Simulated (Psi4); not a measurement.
**HSE06/cc-pVTZ run of CS (carbon monosulfide)**

What is the vertical singlet–triplet gap of CS (carbon monosulfide) at HSE06/cc-pVTZ? 

The calculation is run with Psi4 1.11.

16 further runs of the same task are left out: 16 that didn't finish.

**The experiment to reproduce.**

From NIST CCCBDB, for the gas: dipole moment 1.98 D.

How close the calculation comes is told below.

### 1 The system as given

CS: 2 atoms, total charge 0, spin state singlet. SMILES: `[C-]#[S+]`. Geometry: the measured bond length.

Bond lengths: C1–S2 1.535 Å.

### 2 Energy and forces at HSE06/cc-pVTZ

cs.json

```json
{
 "schema_name": "qcschema_input",
 "schema_version": 1,
 "molecule": {
  "schema_name": "qcschema_molecule",
  "schema_version": 2,
  "symbols": ["C", "S"],
  "geometry": [0.0, 0.0, 0.0, 0.0, 0.0, 2.90061811],
  "molecular_charge": 0,
  "molecular_multiplicity": 1,
  "fix_symmetry": "c1"
 },
 "driver": "gradient",
 "model": {
  "method": "hse06",
  "basis": "cc-pVTZ"
 },
 "keywords": {
  "puream": true,
  "e_convergence": 1e-09,
  "d_convergence": 1e-08,
  "scf_type": "pk",
  "dft_radial_points": 99,
  "dft_spherical_points": 590,
  "scf_properties": ["QUADRUPOLE", "MAYER_INDICES", "MULLIKEN_CHARGES"]
 }
}
```

On the command line:

```sh
$ psi4 --qcschema cs.json -n 1 --memory 1600MB
```

stdout:

```text
[...]
  Running in c1 symmetry.
[...]
  Nuclear repulsion =   33.096394064780903
[...]
  Multiplicity = 1
[...]
  Nalpha       = 11
  Nbeta        = 11
[...]
    Number of basis functions: 64
[...]
   @RKS iter   1:  -435.91891900613990   -1.92979e-01   8.18525e-03 ADIIS/DIIS
[...]
   @RKS iter   9:  -436.07094453122158   -9.62928e-11   5.80291e-09 DIIS
[...]
    Orbital Energies [Eh]
    ---------------------
    Doubly Occupied:
       1A    -89.089911     2A    -10.315583     3A     -8.045284
       4A     -5.977467     5A     -5.977467     6A     -5.976549
       7A     -0.844237     8A     -0.524101     9A     -0.354691
      10A     -0.354691    11A     -0.310239
[...]
  @RKS Final Energy:  -436.07094453122158
   => Energetics <=
    Nuclear Repulsion Energy =             33.0963940647809025
    One-Electron Energy =                -665.9237139018530343
    Two-Electron Energy =                 220.3676017062346091
    DFT Exchange-Correlation Energy =     -23.6112264003841190
    Empirical Dispersion Energy =           0.0000000000000000
    VV10 Nonlocal Energy =                  0.0000000000000000
    Total Energy =                       -436.0709445312215848
[...]
 Multipole Moments:
 ------------------------------------------------------------------------------------
     Multipole            Electronic (a.u.)      Nuclear  (a.u.)        Total (a.u.)
 ------------------------------------------------------------------------------------
 L = 1.  Multiply by 2.5417464519 to convert [e a0] to [Debye]
 Dipole X            :          0.0000000            0.0000000            0.0000000
 Dipole Y            :          0.0000000            0.0000000            0.0000000
 Dipole Z            :          0.7206898            0.0110540            0.7317438
 Magnitude           :                                                    0.7317438
 L = 2.  Multiply by 1.3450342976 to convert [e a0^2] to [Debye ang]
 Quadrupole XX       :        -13.4462069            0.0000000          -13.4462069
 Quadrupole XY       :         -0.0000000            0.0000000           -0.0000000
[...]
  Mulliken Charges: (a.u.)
   Center  Symbol    Alpha    Beta     Spin     Total
       1     C     3.07141  3.07141  0.00000 -0.14281
       2     S     7.92859  7.92859  0.00000  0.14281
   Total alpha = 11.00000, Total beta = 11.00000, Total charge =  0.00000
  Mayer Bond Indices:
[...]
  -Total Gradient:
     Atom            X                  Y                   Z
    ------   -----------------  -----------------  -----------------
       1       -0.000000000002    -0.000000000002    -0.000612564799
       2       -0.000000000008    -0.000000000008     0.000633788174
[...]
```

The result, in JSON:

```text
{
 "driver": "gradient",
 "model": {
  "method": "hse06",
  "basis": "cc-pVTZ"
 },
 "success": true,
 "return_result": [-2.1463820858520886e-12, -1.540652863050884e-12, -0.0006125647994444927, -8.171219117711845e-12, -7.617790786641878e-12, 0.0006337881739142959],
 "properties": {
  "calcinfo_nbasis": 64,
  "calcinfo_nmo": 64,
  "calcinfo_nalpha": 11,
  "calcinfo_nbeta": 11,
  "calcinfo_natom": 2,
  "nuclear_repulsion_energy": 33.0963940647809,
  "return_energy": -436.0709445312216,
  "return_gradient": [-2.1463820858520886e-12, -1.540652863050884e-12, -0.0006125647994444927, -8.171219117711845e-12, -7.617790786641878e-12, 0.0006337881739142959],
  "scf_one_electron_energy": -665.923713901853,
  "scf_two_electron_energy": 220.3676017062346,
  "scf_xc_energy": -23.61122640038412,
  "scf_dipole_moment": [8.598083374124981e-12, 8.287565863727397e-12, 0.7317437988259681],
  "scf_total_energy": -436.0709445312216,
  "scf_total_gradient": [-2.1463820858520886e-12, -1.540652863050884e-12, -0.0006125647994444927, -8.171219117711845e-12, -7.617790786641878e-12, 0.0006337881739142959],
  "scf_iterations": 9
 }
}
```

It took 9.3 s on 1 thread of AMD EPYC 9R45 (Zen 5), shared host; peak memory 0.65 GiB.

### 3 The triplet, same level

job.py

```python
import psi4

psi4.set_memory(1600000000)
psi4.set_num_threads(1)
psi4.core.set_output_file('output.dat', False)

geom = psi4.geometry("""
0 3
C
S 1 1.534941
units angstrom
symmetry c1
no_reorient
no_com
""")

options = {'basis': 'cc-pVTZ', 'reference': 'uks', 'puream': True, 'e_convergence': 1e-09, 'd_convergence': 1e-08, 'scf_type': 'pk', 'dft_radial_points': 99, 'dft_spherical_points': 590, 'maxiter': 100}
psi4.set_options(options)

E, wfn = psi4.gradient('hse06', return_wfn=True)
psi4.oeprop(wfn, 'QUADRUPOLE', 'WIBERG_LOWDIN_INDICES', 'MULLIKEN_CHARGES')
print('gradient / Eh bohr^-1')
print(E.np.round(6))
print(f'energy = {wfn.energy():.10f} Eh')
for k, v in sorted(psi4.core.scalar_variables().items()):
    print(f'{k:45s} {v:18.10f}')
```

On the command line:

```sh
$ python job.py
```

output.dat (excerpt; [...] marks lines left out):

```text
[...]
  Running in c1 symmetry.
[...]
  Nuclear repulsion =   33.096394079199136
[...]
  Multiplicity = 3
[...]
  Nalpha       = 12
  Nbeta        = 10
[...]
    Number of basis functions: 64
[...]
   @UKS iter   1:  -435.85318969529447   -1.27250e-01   6.61173e-03 ADIIS/DIIS
[...]
   @UKS iter  13:  -435.95432112854991   -2.27374e-13   1.83144e-09 DIIS
[...]
   @S^2 Observed:                2.036364047E+00
[...]
  @UKS Final Energy:  -435.95432112854991
   => Energetics <=
    Nuclear Repulsion Energy =             33.0963940791991362
    One-Electron Energy =                -665.8961380945834208
    Two-Electron Energy =                 220.4842122028048266
    DFT Exchange-Correlation Energy =     -23.6387893159704632
    Empirical Dispersion Energy =           0.0000000000000000
    VV10 Nonlocal Energy =                  0.0000000000000000
    Total Energy =                       -435.9543211285499069
[...]
  -Total Gradient:
     Atom            X                  Y                   Z
    ------   -----------------  -----------------  -----------------
       1       -0.000000000002    -0.000000000000     0.031399246568
       2        0.000000000001     0.000000000001    -0.031385785138
[...]
 Multipole Moments:
 ------------------------------------------------------------------------------------
     Multipole            Electronic (a.u.)      Nuclear  (a.u.)        Total (a.u.)
 ------------------------------------------------------------------------------------
 L = 1.  Multiply by 2.5417464519 to convert [e a0] to [Debye]
 Dipole X            :         -0.0000000            0.0000000           -0.0000000
 Dipole Y            :          0.0000000            0.0000000            0.0000000
 Dipole Z            :         -0.0431363            0.0110540           -0.0320823
 Magnitude           :                                                    0.0320823
 L = 2.  Multiply by 1.3450342976 to convert [e a0^2] to [Debye ang]
 Quadrupole XX       :        -14.8134497            0.0000000          -14.8134497
 Quadrupole XY       :         -0.1617994            0.0000000           -0.1617994
[...]
  Mulliken Charges: (a.u.)
   Center  Symbol    Alpha    Beta     Spin     Total
[...]
```

The script printed:

```text
gradient / Eh bohr^-1
[[-0.       -0.        0.031399]
 [ 0.        0.       -0.031386]]
energy = -435.9543211285 Eh
CURRENT ENERGY                                   -435.9543211285
CURRENT REFERENCE ENERGY                         -435.9543211285
DD SOLVATION ENERGY                                 0.0000000000
DFT FUNCTIONAL TOTAL ENERGY                      -435.9543211285
DFT TOTAL ENERGY                                 -435.9543211285
DFT VV10 ENERGY                                     0.0000000000
DFT XC ENERGY                                     -23.6387893160
GRID ELECTRONS ALPHA                               11.9999999777
GRID ELECTRONS BETA                                 9.9999999772
GRID ELECTRONS TOTAL                               21.9999999549
NUCLEAR REPULSION ENERGY                           33.0963940792
ONE-ELECTRON ENERGY                              -665.8961380946
PCM POLARIZATION ENERGY                             0.0000000000
PE ENERGY                                           0.0000000000
SCF ITERATION ENERGY                             -435.9543211285
SCF ITERATIONS                                     13.0000000000
SCF TOTAL ENERGY                                 -435.9543211285
TWO-ELECTRON ENERGY                               220.4842122028
XC GRID RADIAL POINTS                              99.0000000000
XC GRID SPHERICAL POINTS                          590.0000000000
XC GRID TOTAL POINTS                           108494.0000000000
```

Run time: 12 s. Hardware: 1 thread of AMD EPYC 9R45 (Zen 5), shared host; peak memory 0.65 GiB.

### 4 What came out

At HSE06/cc-pVTZ:

| quantity | value |
| --- | --- |
| singlet: total energy | -436.07094 Eh |
| singlet: dipole moment | 1.86 D |
| singlet: HOMO energy | -8.44 eV |
| singlet: LUMO energy | -2.65 eV |
| singlet: HOMO–LUMO gap | 5.79 eV |
| singlet: largest force on an atom | 0.033 eV/Å |
| triplet: total energy | -435.95432 Eh |
| triplet: dipole moment | 0.08 D |
| triplet: HOMO energy (highest over α and β) | -4.94 eV |
| triplet: ⟨S²⟩ | 2.036 |
| triplet: largest force on an atom | 1.615 eV/Å |
| vertical energy of the triplet above the singlet | 3.173 eV |

**Reading.** At this shape the triplet lies 3.17 eV (73 kcal/mol) above the singlet. At HSE06/cc-pVTZ: The measured dipole moment is 1.98 D (NIST CCCBDB); the computed value is 0.12 D (6 %) too low.
